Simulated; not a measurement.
# The cluster Au₃O+: a spread of methods and bases

How do the results and run time of the cluster Au₃O+ respond when the settings are drawn wide?

Method: the settings change from run to run; program: unnamed code, Gaussian basis.

1 further run of the same task is left out (set aside as unsound or not needed). Runs told in other sessions of the task aren't counted.

## 1. The molecule

The structure was relaxed beforehand with r2SCAN-D4/def2-SVP. Au takes a core potential in def2 sets; no spin-orbit term is included.

4 atoms, charge 1, spin multiplicity 1.

Atoms are counted from 1 here; the program's logs count them from 0.

Bond lengths: Au1–O4 2.028 Å, Au2–O4 2.029 Å, Au3–O4 2.029 Å. Angles: Au1–O4–Au2 105.3°, Au1–O4–Au3 105.3°, Au2–O4–Au3 105.1°.

## 2. HSE06/def2-SVP

Set apart from the defaults: a point charge of 2.00 e beside it, relativity set to scalar.

The input, in.yaml:

```yaml
crystal:
  periodic: [false, false, false]
  atoms:
    - {symbol: Au, position_ang: [-1.510276, -1.046106, 0.362237]}
    - {symbol: Au, position_ang: [1.557566, -0.840290, -0.607922]}
    - {symbol: Au, position_ang: [-0.224124, 1.828201, -0.330535]}
    - {symbol: O, position_ang: [0.176834, 0.058195, 0.576220]}
basis:
  gaussian: {orbitals: def2-SVP, point_charges: [{charge: 2.00, position_ang: [4.854, -0.096, 0.262]}]}
total_charge: 1
hamiltonian: {xc: {name: HSE06}, pseudopotentials: {relativity: scalar}}
```

Command:

```bash
> dft run in.yaml --threads 4 --pin off --events-out ev --progress --plain --max-ram 3916MiB
```

Log:

```text
Functional definition: HSE06
  name "HSE06"
  cite "Heyd, Scuseria & Ernzerhof, J. Chem. Phys. 118, 8207 (2003) doi:10.1063/1.1564060"
  cite "Krukau, Vydrov, Izmaylov & Scuseria, J. Chem. Phys. 125, 224106 (2006) doi:10.1063/1.2404663"
  cite "Heyd & Scuseria, J. Chem. Phys. 120, 7274 (2004) doi:10.1063/1.1668634"
  cite "Ernzerhof & Perdew, J. Chem. Phys. 109, 3313 (1998) doi:10.1063/1.476928"
  cite "Perdew, Burke & Ernzerhof, Phys. Rev. Lett. 77, 3865 (1996) doi:10.1103/PhysRevLett.77.3865"
  parent pbe
  parameter a = 0.25
  parameter omega = 0.11/bohr
  # The whole range is PBE's own exchange, as in plane waves. The composition of these papers is wPBEh.
  exchange = pbe_x - a*pbe_x_sr(omega) + a*exact_x_sr(omega)
  correlation = pbe_c
1229 factors; their error is unknown
81 factors; integrals over basis functions are off by at most 3.0e-6 eV
mean field evaluation 1: about -13096.1828 eV, gradient 8.2e1 eV
mean field evaluation 2: about -12940.9516 eV, gradient 2.4e2 eV
mean field evaluation 4: about -13108.8216 eV, gradient 2.6e1 eV
mean field evaluation 8: about -13110.1498 eV, gradient 5.7e-1 eV
mean field evaluation 16: about -13110.5031 eV, gradient 7.7e-4 eV
mean field -13110.50312928 eV, -481.8021033828 hartree, gradient 7.7e-5 eV, S^2 0.000000; 0 other end points of the search recorded, 0 dependent functions left out
reference -13110.50317976 eV, -481.8021052380 hartree; 32, 32 occupied and 78, 78 virtual orbitals, 1229 factors
Total energy: -13110.50317976 eV, -481.8021052380 hartree
Relativity: scalar
```

It took 1.6 s on 4 threads of Arm Neoverse V2, shared host.

## 3. MP2/def2-TZVP

Options: charge 0, multiplicity 2, correlated electrons set to all, the search for lower states set to full.

The input, in.yaml:

```yaml
crystal:
  periodic: [false, false, false]
  atoms:
    - {symbol: Au, position_ang: [-1.510276, -1.046106, 0.362237]}
    - {symbol: Au, position_ang: [1.557566, -0.840290, -0.607922]}
    - {symbol: Au, position_ang: [-0.224124, 1.828201, -0.330535]}
    - {symbol: O, position_ang: [0.176834, 0.058195, 0.576220]}
basis:
  gaussian: {orbitals: def2-TZVP}
magnetization: {spin_polarized: true, initial_magnetization: 1}
hamiltonian: {xc: {name: HF}}
correlation: {method: mp2, electrons: all}
scf: {lower_state_search: full}
```

The command is unchanged.

Log (excerpt; [...] marks lines left out):

```text
Functional definition: HF
  name "HF"
  cite "Fock, Z. Phys. 61, 126 (1930) doi:10.1007/BF01340294"
  parent pbe
[...]
1328 factors; integrals over basis functions are off by at most 8.1e-4 eV
[...]
mean field -13038.85837362 eV, -479.1692071749 hartree, gradient 4.7e-6 eV, S^2 0.805235; 10 other end points of the search recorded, 0 dependent functions left out
reference -13038.85837362 eV, -479.1692071749 hartree; 33, 32 occupied and 118, 119 virtual orbitals, 1328 factors
second order -42.34771453 eV of doubles, -0.00000000 eV of singles
Total energy: -13081.20608814 eV, -480.7254569794 hartree
```

Run time: 40 s. Hardware: 4 threads of Arm Neoverse V2, shared host.

⟨S²⟩ 0.805.

## 4. wB97X/def2-mTZVPP

The input, in.yaml:

```yaml
crystal:
  periodic: [false, false, false]
  atoms:
    - {symbol: Au, position_ang: [-1.510276, -1.046106, 0.362237]}
    - {symbol: Au, position_ang: [1.557566, -0.840290, -0.607922]}
    - {symbol: Au, position_ang: [-0.224124, 1.828201, -0.330535]}
    - {symbol: O, position_ang: [0.176834, 0.058195, 0.576220]}
basis:
  gaussian: {orbitals: def2-mTZVPP}
total_charge: 1
hamiltonian: {xc: {name: wB97X}}
scf: {omitted_lower_state_checks: [starts]}
```

Same command.

Log (excerpt; [...] marks lines left out):

```text
Functional definition: wB97X
  name "wB97X"
  cite "Chai & Head-Gordon, J. Chem. Phys. 128, 084106 (2008) doi:10.1063/1.2834918"
  cite "Becke, J. Chem. Phys. 107, 8554 (1997) doi:10.1063/1.475007"
[...]
  # The coefficients of nought are those of the uniform gas.
[...]
      + exact_x_lr(omega)
[...]
      + integral(e_c_pw_opposite_spin*poly(b97_u_opposite, 1, cos1, cos2, cos3, cos4))
[...]
1234 factors; their error is unknown
357 factors; integrals over basis functions are off by at most 1.0e-5 eV
[...]
mean field -13120.68291814 eV, -482.1762037234 hartree, gradient 3.6e-5 eV, S^2 0.000000; 0 other end points of the search recorded, 0 dependent functions left out
reference -13120.68287585 eV, -482.1762021692 hartree; 32, 32 occupied and 100, 100 virtual orbitals, 1234 factors
Total energy: -13120.68287585 eV, -482.1762021692 hartree
Checks for a lower state left out: starts
```

Run time: 5 s. Hardware: 4 threads of Arm Neoverse V2, shared host.

## 5. All runs side by side

```csv
level,charge,multiplicity,geometry,functions,energy (eV),time
HSE06/def2-SVP,1,1,"relaxed, point charge",110,-13110.503,1.6 s
MP2/def2-TZVP,0,2,relaxed,151,-13081.206,40 s
wB97X/def2-mTZVPP,1,1,relaxed,132,-13120.683,5 s
```

## 6. Results

| quantity | value |
| --- | --- |
| runs | 3 |
| quickest | HSE06/def2-SVP, 1.6 s |
| slowest | MP2/def2-TZVP, 40 s |

The runs differ in state or geometry as well as level, so their energies can't be set against each other. Run time spans a factor of 24, from HSE06/def2-SVP to MP2/def2-TZVP. The jobs differ in tasks and options as well as level.
